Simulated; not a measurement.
**CHFO: up Jacob's ladder to CCSD(T), part 1 of 2**

Aim: compute CHFO with functionals from several rungs and with coupled cluster, and see how far each lands from CCSD(T) at the basis-set limit for the atomisation energy.

The runs use an electronic-structure code, Gaussian basis; functionals in def2-TZVPP, the program's frozen cores in correlated methods.

Plan: LDA (SPW92), PBE-D4, revPBE-D4, BLYP-D4, r2SCAN-D4, B97M-V, PBE0-D4, B3LYP-D4, r2SCANh-D4, r2SCAN0-D4, HSE06-D4, BHLYP-D4, CAM-B3LYP-D4, LC-ωPBE, ωB97X-V, ωB97M-V, B2PLYP, PBE-QIDH; CCSD(T)/def2-SVP; CCSD(T)/def2-TZVPP; CCSD(T)/def2-QZVPP; extrapolation to the limit; RPA on PBE.

**What was measured.**

From Active Thermochemical Tables 1.112, for the gas of CHFO at 298.15 K: enthalpy of formation -382.53 ± 0.49 kJ/mol.

The runs below are set against these values where they give the same quantity.

### 1 The geometry

The geometry comes from an earlier relaxation with PBE0-D4 in a triple-zeta def2 set; it is a stationary point.

SMILES `O=CF`, 4 atoms, charge 0, spin multiplicity 1.

Atoms are counted from 1 here; the program's logs count them from 0.

Bond lengths: O1–C2 1.174 Å, C2–F3 1.336 Å, C2–H4 1.097 Å. Angles: O1–C2–F3 122.9°, O1–C2–H4 127.8°, F3–C2–H4 109.3°.

### 2 LDA

This LDA is Slater exchange with PW92 correlation.

The input, in.yaml:

```yaml
crystal:
  periodic: [false, false, false]
  atoms:
    - {symbol: O, position_ang: [-0.889346, 0.201130, 0.827770]}
    - {symbol: C, position_ang: [-0.046414, 0.067565, 0.021613]}
    - {symbol: F, position_ang: [0.585203, -1.091761, -0.181759]}
    - {symbol: H, position_ang: [0.350555, 0.823076, -0.667624]}
basis:
  gaussian: {orbitals: def2-TZVPP}
hamiltonian: {xc: lda}
output: {orbitals: {seedname: orbitals}}
```

Launch:

```
$ dft run in.yaml --threads 4 --pin off --events-out ev --progress --plain --max-ram 10444MiB
```

The log of the run:

```text
Functional definition: SPW92
  name "SPW92"
  cite "Dirac, Proc. Camb. Phil. Soc. 26, 376 (1930) doi:10.1017/S0305004100016108"
  cite "Slater, Phys. Rev. 81, 385 (1951) doi:10.1103/PhysRev.81.385"
  cite "Perdew & Wang, Phys. Rev. B 45, 13244 (1992) doi:10.1103/PhysRevB.45.13244"
  exchange = slater_x
  correlation = pw_c
546 factors; their error is unknown
mean field evaluation 1: about -5774.0961 eV, gradient 5.0e1 eV
mean field evaluation 2: about -5752.9075 eV, gradient 1.2e2 eV
mean field evaluation 4: about -5778.1423 eV, gradient 7.1e0 eV
mean field evaluation 8: about -5778.2017 eV, gradient 3.0e-1 eV
mean field evaluation 16: about -5778.2018 eV, gradient 1.9e-5 eV
mean field -5778.20180510 eV, -212.3449997317 hartree, gradient 1.9e-5 eV, S^2 0.000000; 0 other end points of the search recorded, 0 dependent functions left out
reference -5778.20182630 eV, -212.3450005107 hartree; 12, 12 occupied and 95, 95 virtual orbitals, 546 factors
Total energy: -5778.20182630 eV, -212.3450005107 hartree
```

Wall time 0.3 s (4 threads of Arm Neoverse V1, shared host).

With the free atoms at this level, -5757.147 eV in sum, the atomisation energy is 485.5 kcal/mol. HOMO -7.98 eV, LUMO -2.40 eV.

### 3 PBE-D4 (GGA)

in.yaml, as its differences from that of step 2:

```diff
@@ -9,3 +9,3 @@
   gaussian: {orbitals: def2-TZVPP}
-hamiltonian: {xc: lda}
-output: {orbitals: {seedname: orbitals}}
+hamiltonian: {xc: pbe, dispersion: d4}
+output: {forces: true, orbitals: {seedname: orbitals}}
```

Same command.

The log of the run (excerpt; [...] marks lines left out):

```text
Functional definition: PBE
  name "PBE"
  cite "Perdew, Burke & Ernzerhof, Phys. Rev. Lett. 77, 3865 (1996) doi:10.1103/PhysRevLett.77.3865"
  parent pbe
[...]
546 factors; their error is unknown
[...]
mean field -5813.70141525 eV, -213.6495863423 hartree, gradient 5.3e-5 eV, S^2 0.000000; 0 other end points of the search recorded, 0 dependent functions left out
[...]
reference -5813.70143818 eV, -213.6495871848 hartree; 12, 12 occupied and 95, 95 virtual orbitals, 546 factors
Total energy: -5813.73320596 eV, -213.6507546293 hartree
Atom 0 at    -0.889346     0.201130     0.827770 Å, force    -0.984980     0.208620     0.922130 eV/Å
Atom 1 at    -0.046414     0.067565     0.021613 Å, force     0.386212     0.417101    -0.550291 eV/Å
Atom 2 at     0.585203    -1.091761    -0.181759 Å, force     0.488410    -0.810421    -0.189812 eV/Å
Atom 3 at     0.350555     0.823076    -0.667624 Å, force     0.110358     0.184700    -0.182026 eV/Å
Dipole moment:     0.213404     0.188601    -0.288228 e Å
```

It took 0.5 s on 4 threads of Arm Neoverse V1, shared host.

Atomisation energy: 424.4 kcal/mol (free atoms -5795.328 eV, run apart). HOMO -7.78 eV, LUMO -2.09 eV.

### 4 revPBE-D4 (GGA)

in.yaml, as its differences from that of step 3:

```diff
@@ -9,3 +9,3 @@
   gaussian: {orbitals: def2-TZVPP}
-hamiltonian: {xc: pbe, dispersion: d4}
-output: {forces: true, orbitals: {seedname: orbitals}}
+hamiltonian: {xc: {name: revPBE}, dispersion: d4}
+output: {orbitals: {seedname: orbitals}}
```

Launched as before.

The log of the run:

```text
Functional definition: revPBE
  name "revPBE"
  cite "Zhang & Yang, Phys. Rev. Lett. 80, 890 (1998) doi:10.1103/PhysRevLett.80.890"
  cite "Perdew, Burke & Ernzerhof, Phys. Rev. Lett. 77, 3865 (1996) doi:10.1103/PhysRevLett.77.3865"
  parameter kappa = 1.245
  parameter beta = 0.06672455060314922
  exchange = pbe_x(kappa = kappa, mu = beta*pi^2/3)
  correlation = pbe_c(beta = beta)
546 factors; their error is unknown
mean field evaluation 1: about -5813.8383 eV, gradient 5.0e1 eV
mean field evaluation 2: about -5793.2093 eV, gradient 1.1e2 eV
mean field evaluation 4: about -5817.7919 eV, gradient 7.3e0 eV
mean field evaluation 8: about -5817.8566 eV, gradient 3.1e-1 eV
mean field evaluation 16: about -5817.8567 eV, gradient 3.7e-5 eV
mean field -5817.85668959 eV, -213.8022898576 hartree, gradient 3.7e-5 eV, S^2 0.000000; 0 other end points of the search recorded, 0 dependent functions left out
reference -5817.85671828 eV, -213.8022909119 hartree; 12, 12 occupied and 95, 95 virtual orbitals, 546 factors
Total energy: -5817.98838929 eV, -213.8071297321 hartree
```

Run time: 0.4 s. Hardware: 4 threads of Arm Neoverse V1, shared host.

Atomisation energy: 408.7 kcal/mol (free atoms -5800.264 eV, run apart). HOMO -7.71 eV, LUMO -1.98 eV.

### 5 BLYP-D4 (GGA)

in.yaml, as its differences from that of step 4:

```diff
@@ -9,3 +9,3 @@
   gaussian: {orbitals: def2-TZVPP}
-hamiltonian: {xc: {name: revPBE}, dispersion: d4}
+hamiltonian: {xc: {name: BLYP}, dispersion: d4}
 output: {orbitals: {seedname: orbitals}}
```

Same command.

The log of the run:

```text
Functional definition: BLYP
  name "BLYP"
  cite "Becke, Phys. Rev. A 38, 3098 (1988) doi:10.1103/PhysRevA.38.3098"
  cite "Lee, Yang & Parr, Phys. Rev. B 37, 785 (1988) doi:10.1103/PhysRevB.37.785"
  parameter beta = 0.0042
  parameter a = 0.04918
  parameter b = 0.132
  parameter c = 0.2533
  parameter d = 0.349
  exchange = b88_x(beta = beta)
  correlation = lyp_c(a = a, b = b, c = c, d = d)
546 factors; their error is unknown
mean field evaluation 1: about -5814.2720 eV, gradient 5.4e1 eV
mean field evaluation 2: about -5789.4724 eV, gradient 1.2e2 eV
mean field evaluation 4: about -5818.8351 eV, gradient 9.1e0 eV
mean field evaluation 8: about -5818.9384 eV, gradient 3.2e-1 eV
mean field evaluation 16: about -5818.9385 eV, gradient 3.2e-5 eV
mean field -5818.93852575 eV, -213.8420466031 hartree, gradient 3.2e-5 eV, S^2 0.000000; 0 other end points of the search recorded, 0 dependent functions left out
reference -5818.93874903 eV, -213.8420548084 hartree; 12, 12 occupied and 95, 95 virtual orbitals, 546 factors
Total energy: -5819.01423809 eV, -213.8448289805 hartree
```

Run time: 0.4 s. Hardware: 4 threads of Arm Neoverse V1, shared host.

With the free atoms at this level, -5801.199 eV in sum, the atomisation energy is 410.8 kcal/mol. HOMO -7.72 eV, LUMO -2.02 eV.

### 6 r2SCAN-D4 (meta-GGA)

in.yaml, as its differences from that of step 5:

```diff
@@ -9,3 +9,3 @@
   gaussian: {orbitals: def2-TZVPP}
-hamiltonian: {xc: {name: BLYP}, dispersion: d4}
-output: {orbitals: {seedname: orbitals}}
+hamiltonian: {xc: r2scan, dispersion: d4}
+output: {forces: true, orbitals: {seedname: orbitals}}
```

Launched as before.

The log of the run (excerpt; [...] marks lines left out):

```text
Functional definition: r2SCAN
  name "r2SCAN"
  cite "Furness, Kaplan, Ning, Perdew & Sun, J. Phys. Chem. Lett. 11, 8208 (2020) doi:10.1021/acs.jpclett.0c02405"
  cite "Furness, Kaplan, Ning, Perdew & Sun, J. Phys. Chem. Lett. 11, 9248 (2020) doi:10.1021/acs.jpclett.0c03077"
  parent r2scan
[...]
546 factors; their error is unknown
[...]
mean field -5816.85529517 eV, -213.7654892913 hartree, gradient 5.0e-5 eV, S^2 0.000000; 0 other end points of the search recorded, 0 dependent functions left out
[...]
reference -5816.85530122 eV, -213.7654895139 hartree; 12, 12 occupied and 95, 95 virtual orbitals, 546 factors
Total energy: -5816.86262678 eV, -213.7657587231 hartree
Atom 0 at    -0.889346     0.201130     0.827770 Å, force    -0.328643     0.046962     0.316239 eV/Å
Atom 1 at    -0.046414     0.067565     0.021613 Å, force     0.095969     0.343849    -0.227605 eV/Å
Atom 2 at     0.585203    -1.091761    -0.181759 Å, force     0.217322    -0.381500    -0.076554 eV/Å
Atom 3 at     0.350555     0.823076    -0.667624 Å, force     0.015352    -0.009311    -0.012080 eV/Å
Dipole moment:     0.223168     0.197548    -0.301536 e Å
```

Run time: 1.1 s. Hardware: 4 threads of Arm Neoverse V1, shared host.

With the free atoms at this level, -5799.266 eV in sum, the atomisation energy is 405.8 kcal/mol. HOMO -8.15 eV, LUMO -1.83 eV.

### 7 B97M-V (meta-GGA)

in.yaml, as its differences from that of step 6:

```diff
@@ -9,3 +9,3 @@
   gaussian: {orbitals: def2-TZVPP}
-hamiltonian: {xc: r2scan, dispersion: d4}
-output: {forces: true, orbitals: {seedname: orbitals}}
+hamiltonian: {xc: {name: B97M-V}}
+output: {orbitals: {seedname: orbitals}}
```

The command is unchanged.

The log of the run (excerpt; [...] marks lines left out):

```text
Functional definition: B97M-V
  name "B97M-V"
  cite "Mardirossian & Head-Gordon, J. Chem. Phys. 142, 074111 (2015) doi:10.1063/1.4907719"
  cite "Becke, J. Chem. Phys. 107, 8554 (1997) doi:10.1063/1.475007"
  cite "Vydrov & Van Voorhis, J. Chem. Phys. 133, 244103 (2010) doi:10.1063/1.3521275"
  # Of w^i u^j: cxij and so on, Table III.
[...]
  gx(w, u) = cx00 + cx01*u + cx02*u^2 + (cx10 + cx11*u)*w
  gss(w, u) = css00 + css02*u^2 + css10*w + (css32*w^3 + css42*w^4)*u^2
  gos(w, u) = cos00 + cos01*u + cos03*u^3 + cos10*w + cos32*w^3*u^2
[...]
      + integral(e_c_pw_mod_opposite_spin*gos(b97_w_opposite, b97_u_opposite)) + vv10(b, c)
546 factors; their error is unknown
[...]
mean field -5817.92544202 eV, -213.8048164628 hartree, gradient 6.5e-5 eV, S^2 0.000000; 0 other end points of the search recorded, 0 dependent functions left out
reference -5817.92547476 eV, -213.8048176659 hartree; 12, 12 occupied and 95, 95 virtual orbitals, 546 factors
Total energy: -5817.92547476 eV, -213.8048176659 hartree
```

Wall time 1.4 s (4 threads of Arm Neoverse V1, shared host).

With the free atoms at this level, -5800.465 eV in sum, the atomisation energy is 402.7 kcal/mol. HOMO -8.28 eV, LUMO -1.71 eV.

### 8 PBE0-D4 (hybrid)

in.yaml, as its differences from that of step 7:

```diff
@@ -9,3 +9,3 @@
   gaussian: {orbitals: def2-TZVPP}
-hamiltonian: {xc: {name: B97M-V}}
+hamiltonian: {xc: pbe0, dispersion: d4}
 output: {orbitals: {seedname: orbitals}}
```

The command is unchanged.

The log of the run:

```text
Functional definition: PBE0
  name "PBE0"
  cite "Adamo & Barone, J. Chem. Phys. 110, 6158 (1999) doi:10.1063/1.478522"
  cite "Perdew, Burke & Ernzerhof, Phys. Rev. Lett. 77, 3865 (1996) doi:10.1103/PhysRevLett.77.3865"
  parent pbe
  parameter a = 0.25
  parameter kappa = 0.804
  parameter beta = 0.06672455060314922
  exchange = (1 - a)*pbe_x(kappa = kappa, mu = beta*pi^2/3) + a*exact_x
  correlation = pbe_c(beta = beta)
546 factors; their error is unknown
mean field evaluation 1: about -5810.4640 eV, gradient 4.4e1 eV
mean field evaluation 2: about -5802.8153 eV, gradient 7.9e1 eV
mean field evaluation 4: about -5813.5090 eV, gradient 3.8e0 eV
mean field evaluation 8: about -5813.5455 eV, gradient 3.2e-1 eV
mean field -5813.54557742 eV, -213.6438594075 hartree, gradient 8.7e-5 eV, S^2 0.000000; 0 other end points of the search recorded, 0 dependent functions left out
reference -5813.54559387 eV, -213.6438600119 hartree; 12, 12 occupied and 95, 95 virtual orbitals, 546 factors
Total energy: -5813.57133176 eV, -213.6448058619 hartree
```

Wall time 0.4 s (4 threads of Arm Neoverse V1, shared host).

Atomisation energy: 403.9 kcal/mol (free atoms -5796.057 eV, run apart). HOMO -9.52 eV, LUMO -0.89 eV.

### 9 B3LYP-D4 (hybrid)

B3LYP here takes the VWN-RPA correlation.

in.yaml, as its differences from that of step 8:

```diff
@@ -9,3 +9,3 @@
   gaussian: {orbitals: def2-TZVPP}
-hamiltonian: {xc: pbe0, dispersion: d4}
-output: {orbitals: {seedname: orbitals}}
+hamiltonian: {xc: {name: B3LYP}, dispersion: d4}
+output: {forces: true, orbitals: {seedname: orbitals}}
```

Launched as before.

The log of the run (excerpt; [...] marks lines left out):

```text
Functional definition: B3LYP
  name "B3LYP"
  cite "Stephens, Devlin, Chabalowski & Frisch, J. Phys. Chem. 98, 11623 (1994) doi:10.1021/j100096a001"
  cite "Becke, Phys. Rev. A 38, 3098 (1988) doi:10.1103/PhysRevA.38.3098"
  cite "Lee, Yang & Parr, Phys. Rev. B 37, 785 (1988) doi:10.1103/PhysRevB.37.785"
  cite "Vosko, Wilk & Nusair, Can. J. Phys. 58, 1200 (1980) doi:10.1139/p80-159"
[...]
546 factors; their error is unknown
[...]
mean field -5819.61241727 eV, -213.8668116597 hartree, gradient 8.9e-6 eV, S^2 0.000000; 0 other end points of the search recorded, 0 dependent functions left out
[...]
reference -5819.61257890 eV, -213.8668175994 hartree; 12, 12 occupied and 95, 95 virtual orbitals, 546 factors
Total energy: -5819.66379065 eV, -213.8686995966 hartree
Atom 0 at    -0.889346     0.201130     0.827770 Å, force    -0.210018     0.051457     0.193979 eV/Å
Atom 1 at    -0.046414     0.067565     0.021613 Å, force     0.023337     0.370273    -0.163783 eV/Å
Atom 2 at     0.585203    -1.091761    -0.181759 Å, force     0.215032    -0.374924    -0.076714 eV/Å
Atom 3 at     0.350555     0.823076    -0.667624 Å, force    -0.028351    -0.046805     0.046519 eV/Å
Dipole moment:     0.223571     0.211802    -0.307338 e Å
```

Run time: 0.55 s. Hardware: 4 threads of Arm Neoverse V1, shared host.

Atomisation energy: 402.0 kcal/mol (free atoms -5802.231 eV, run apart). HOMO -9.28 eV, LUMO -1.23 eV.

### 10 r2SCANh-D4 (hybrid)

in.yaml, as its differences from that of step 9:

```diff
@@ -9,3 +9,3 @@
   gaussian: {orbitals: def2-TZVPP}
-hamiltonian: {xc: {name: B3LYP}, dispersion: d4}
-output: {forces: true, orbitals: {seedname: orbitals}}
+hamiltonian: {xc: {name: r2SCANh}, dispersion: d4}
+output: {orbitals: {seedname: orbitals}}
```

The command is unchanged.

The log of the run (excerpt; [...] marks lines left out):

```text
Functional definition: r2SCANh
  name "r2SCANh"
  cite "Bursch, Neugebauer, Ehlert & Grimme, J. Chem. Phys. 156, 134105 (2022) doi:10.1063/5.0086040"
  cite "Furness, Kaplan, Ning, Perdew & Sun, J. Phys. Chem. Lett. 11, 8208 (2020) doi:10.1021/acs.jpclett.0c02405"
  cite "Furness, Kaplan, Ning, Perdew & Sun, J. Phys. Chem. Lett. 11, 9248 (2020) doi:10.1021/acs.jpclett.0c03077"
  parent r2scan
[...]
546 factors; their error is unknown
[...]
mean field -5816.47598171 eV, -213.7515497789 hartree, gradient 2.3e-5 eV, S^2 0.000000; 0 other end points of the search recorded, 0 dependent functions left out
reference -5816.47598725 eV, -213.7515499823 hartree; 12, 12 occupied and 95, 95 virtual orbitals, 546 factors
Total energy: -5816.48355744 eV, -213.7518281818 hartree
```

Run time: 0.95 s. Hardware: 4 threads of Arm Neoverse V1, shared host.

Atomisation energy: 399.1 kcal/mol (free atoms -5799.177 eV, run apart). HOMO -8.80 eV, LUMO -1.38 eV.

### 11 r2SCAN0-D4 (hybrid)

in.yaml, as its differences from that of step 10:

```diff
@@ -9,3 +9,3 @@
   gaussian: {orbitals: def2-TZVPP}
-hamiltonian: {xc: {name: r2SCANh}, dispersion: d4}
+hamiltonian: {xc: {name: r2SCAN0}, dispersion: d4}
 output: {orbitals: {seedname: orbitals}}
```

Launched as before.

The log of the run (excerpt; [...] marks lines left out):

```text
Functional definition: r2SCAN0
  name "r2SCAN0"
  cite "Bursch, Neugebauer, Ehlert & Grimme, J. Chem. Phys. 156, 134105 (2022) doi:10.1063/5.0086040"
  cite "Furness, Kaplan, Ning, Perdew & Sun, J. Phys. Chem. Lett. 11, 8208 (2020) doi:10.1021/acs.jpclett.0c02405"
  cite "Furness, Kaplan, Ning, Perdew & Sun, J. Phys. Chem. Lett. 11, 9248 (2020) doi:10.1021/acs.jpclett.0c03077"
  parent r2scan
[...]
546 factors; their error is unknown
[...]
mean field -5815.93097413 eV, -213.7315211195 hartree, gradient 1.6e-5 eV, S^2 0.000000; 0 other end points of the search recorded, 0 dependent functions left out
reference -5815.93097889 eV, -213.7315212946 hartree; 12, 12 occupied and 95, 95 virtual orbitals, 546 factors
Total energy: -5815.93930044 eV, -213.7318271061 hartree
```

Wall time 0.95 s (4 threads of Arm Neoverse V1, shared host).

With the free atoms at this level, -5799.052 eV in sum, the atomisation energy is 389.4 kcal/mol. HOMO -9.79 eV, LUMO -0.72 eV.

### 12 HSE06-D4 (hybrid)

HSE06 is the plane-wave form, built on full-range PBE exchange.

in.yaml, as its differences from that of step 11:

```diff
@@ -9,3 +9,3 @@
   gaussian: {orbitals: def2-TZVPP}
-hamiltonian: {xc: {name: r2SCAN0}, dispersion: d4}
+hamiltonian: {xc: hse06, dispersion: d4}
 output: {orbitals: {seedname: orbitals}}
```

Launched as before.

The log of the run (excerpt; [...] marks lines left out):

```text
Functional definition: HSE06
  name "HSE06"
  cite "Heyd, Scuseria & Ernzerhof, J. Chem. Phys. 118, 8207 (2003) doi:10.1063/1.1564060"
  cite "Krukau, Vydrov, Izmaylov & Scuseria, J. Chem. Phys. 125, 224106 (2006) doi:10.1063/1.2404663"
  cite "Heyd & Scuseria, J. Chem. Phys. 120, 7274 (2004) doi:10.1063/1.1668634"
  cite "Ernzerhof & Perdew, J. Chem. Phys. 109, 3313 (1998) doi:10.1063/1.476928"
  cite "Perdew, Burke & Ernzerhof, Phys. Rev. Lett. 77, 3865 (1996) doi:10.1103/PhysRevLett.77.3865"
  parent pbe
[...]
  # The whole range is PBE's own exchange, as in plane waves. The composition of these papers is wPBEh.
[...]
546 factors; their error is unknown
48 factors; integrals over basis functions are off by at most 4.7e-7 eV
[...]
mean field -5813.29659403 eV, -213.6347094365 hartree, gradient 8.6e-5 eV, S^2 0.000000; 0 other end points of the search recorded, 0 dependent functions left out
reference -5813.29661596 eV, -213.6347102425 hartree; 12, 12 occupied and 95, 95 virtual orbitals, 546 factors
Total energy: -5813.32002067 eV, -213.6355703499 hartree
```

Run time: 0.5 s. Hardware: 4 threads of Arm Neoverse V1, shared host.

With the free atoms at this level, -5795.781 eV in sum, the atomisation energy is 404.5 kcal/mol. HOMO -9.11 eV, LUMO -1.28 eV.

### 13 BHLYP-D4 (hybrid)

in.yaml, as its differences from that of step 12:

```diff
@@ -9,3 +9,3 @@
   gaussian: {orbitals: def2-TZVPP}
-hamiltonian: {xc: hse06, dispersion: d4}
+hamiltonian: {xc: {name: BHLYP}, dispersion: d4}
 output: {orbitals: {seedname: orbitals}}
```

Same command.

The log of the run:

```text
Functional definition: BHLYP
  name "BHLYP"
  cite "Becke, J. Chem. Phys. 98, 1372 (1993) doi:10.1063/1.464304"
  cite "Becke, Phys. Rev. A 38, 3098 (1988) doi:10.1103/PhysRevA.38.3098"
  cite "Lee, Yang & Parr, Phys. Rev. B 37, 785 (1988) doi:10.1103/PhysRevB.37.785"
  parameter a = 0.5
  exchange = (1 - a)*b88_x + a*exact_x
  correlation = lyp_c
632 factors; their error is unknown
mean field evaluation 1: about -5813.8954 eV, gradient 4.3e1 eV
mean field evaluation 2: about -5811.1142 eV, gradient 6.0e1 eV
mean field evaluation 4: about -5816.8008 eV, gradient 2.6e0 eV
mean field evaluation 8: about -5816.8102 eV, gradient 3.8e-2 eV
mean field evaluation 16: about -5816.8572 eV, gradient 1.8e-5 eV
mean field -5816.85715100 eV, -213.7655574918 hartree, gradient 1.8e-5 eV, S^2 0.000000; 0 other end points of the search recorded, 0 dependent functions left out
reference -5816.85725826 eV, -213.7655614337 hartree; 12, 12 occupied and 95, 95 virtual orbitals, 632 factors
Total energy: -5816.89020738 eV, -213.7667722914 hartree
```

Wall time 0.45 s (4 threads of Arm Neoverse V1, shared host).

With the free atoms at this level, -5800.599 eV in sum, the atomisation energy is 375.7 kcal/mol. HOMO -11.25 eV, LUMO 0.36 eV.

### 14 CAM-B3LYP-D4 (range-separated)

in.yaml, as its differences from that of step 13:

```diff
@@ -9,3 +9,3 @@
   gaussian: {orbitals: def2-TZVPP}
-hamiltonian: {xc: {name: BHLYP}, dispersion: d4}
+hamiltonian: {xc: {name: CAM-B3LYP}, dispersion: d4}
 output: {orbitals: {seedname: orbitals}}
```

Same command.

The log of the run (excerpt; [...] marks lines left out):

```text
Functional definition: CAM-B3LYP
  name "CAM-B3LYP"
  cite "Yanai, Tew & Handy, Chem. Phys. Lett. 393, 51 (2004) doi:10.1016/j.cplett.2004.06.011"
  cite "Iikura, Tsuneda, Yanai & Hirao, J. Chem. Phys. 115, 3540 (2001) doi:10.1063/1.1383587"
  cite "Becke, Phys. Rev. A 38, 3098 (1988) doi:10.1103/PhysRevA.38.3098"
  cite "Lee, Yang & Parr, Phys. Rev. B 37, 785 (1988) doi:10.1103/PhysRevB.37.785"
  cite "Vosko, Wilk & Nusair, Can. J. Phys. 58, 1200 (1980) doi:10.1139/p80-159"
[...]
  # Exact exchange under (alpha + beta erf(omega r))/r, Becke's under what is left of 1/r.
[...]
546 factors; their error is unknown
117 factors; integrals over basis functions are off by at most 1.4e-5 eV
[...]
mean field -5817.80343820 eV, -213.8003329051 hartree, gradient 1.3e-5 eV, S^2 0.000000; 0 other end points of the search recorded, 0 dependent functions left out
reference -5817.80351681 eV, -213.8003357938 hartree; 12, 12 occupied and 95, 95 virtual orbitals, 546 factors
Total energy: -5817.82861644 eV, -213.8012581883 hartree
```

Run time: 0.55 s. Hardware: 4 threads of Arm Neoverse V1, shared host.

With the free atoms at this level, -5800.268 eV in sum, the atomisation energy is 404.9 kcal/mol. HOMO -11.06 eV, LUMO 0.32 eV.

(Continued in part 2 of 2.)
